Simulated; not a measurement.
A calculation on zinc-blende GaAs returned lattice constant a 5.638 Å, bulk modulus 79.6 GPa, cohesive energy 3.24 eV/atom, zone-centre TO phonon frequency 275 cm⁻¹, elastic constant C11 129 GPa, elastic constant C44 65.4 GPa, Voigt–Reuss–Hill shear modulus 51.9 GPa, formation enthalpy -0.522 eV/atom.

For reference: lattice constant a 5.64 Å (measured, static lattice: zero-point anharmonic expansion removed; as tabulated in Mejia-Rodriguez and Trickey (2018), arXiv:1807.09216); bulk modulus 76.7 GPa (measured, 0 K value with the zero-point phonon effect removed; as tabulated in Mejia-Rodriguez and Trickey (2018), arXiv:1807.09216); cohesive energy 3.34 eV/atom (measured, static lattice: zero-point vibration energy added, our sources range from 3.34 to 3.39; as tabulated in Mejia-Rodriguez and Trickey (2018), arXiv:1807.09216); zone-centre TO phonon frequency 271 cm⁻¹ (measured, temperature not stated, no zero-point or thermal correction, our sources range from 268 to 271; as tabulated in Han and Bester (2011), arXiv:1107.0196); elastic constant C11 119 GPa (measured, temperature not stated, not corrected to a static lattice; as tabulated in Bastos et al. (2018), arXiv:1801.07526); elastic constant C44 60 GPa (measured, temperature not stated, not corrected to a static lattice; as tabulated in Råsander and Moram (2015), arXiv:1505.02379); formation enthalpy -0.37 eV/atom (measured, 298 K, not corrected to a static lattice, our sources range from -0.384 to -0.368; as tabulated in Zhang et al. (2018), doi:10.1038/s41524-018-0065-z).

Q: Which level of theory produced these numbers?
A) Hartree–Fock
B) r²SCAN0
C) HSE06
D) LDA

A: B, r²SCAN0

The others give: Hartree–Fock 5.755 Å, 79.5 GPa, 1.75 eV/atom, 276 cm⁻¹, 136 GPa, 71.5 GPa, 58.0 GPa, -0.790 eV/atom; HSE06 5.683 Å, 72.2 GPa, 3.16 eV/atom, 268 cm⁻¹, 117 GPa, 59.6 GPa, 47.4 GPa, -0.452 eV/atom; LDA 5.603 Å, 74.3 GPa, 4.04 eV/atom, 269 cm⁻¹, 117 GPa, 58.6 GPa, 45.9 GPa, -0.322 eV/atom.

Unless a cell is named, each level is at its own relaxed cell (Hartree–Fock 23.82, HSE06 22.94, LDA 21.99, r²SCAN0 22.41 Å³/atom).

Caveats: these concern the elements from which the formation enthalpy is counted, not GaAs, which has a gap. Exact exchange on metals such as gallium is sensitive to the k mesh and can open a false gap. Under Hartree–Fock, which lacks dispersion, the layers of arsenic drift far apart (42.6 Å³/atom), and its formation enthalpy is counted from that state. The program's density-functional and Hartree–Fock values are scalar-relativistic unless marked +SOC, with PAW data made under PBE.
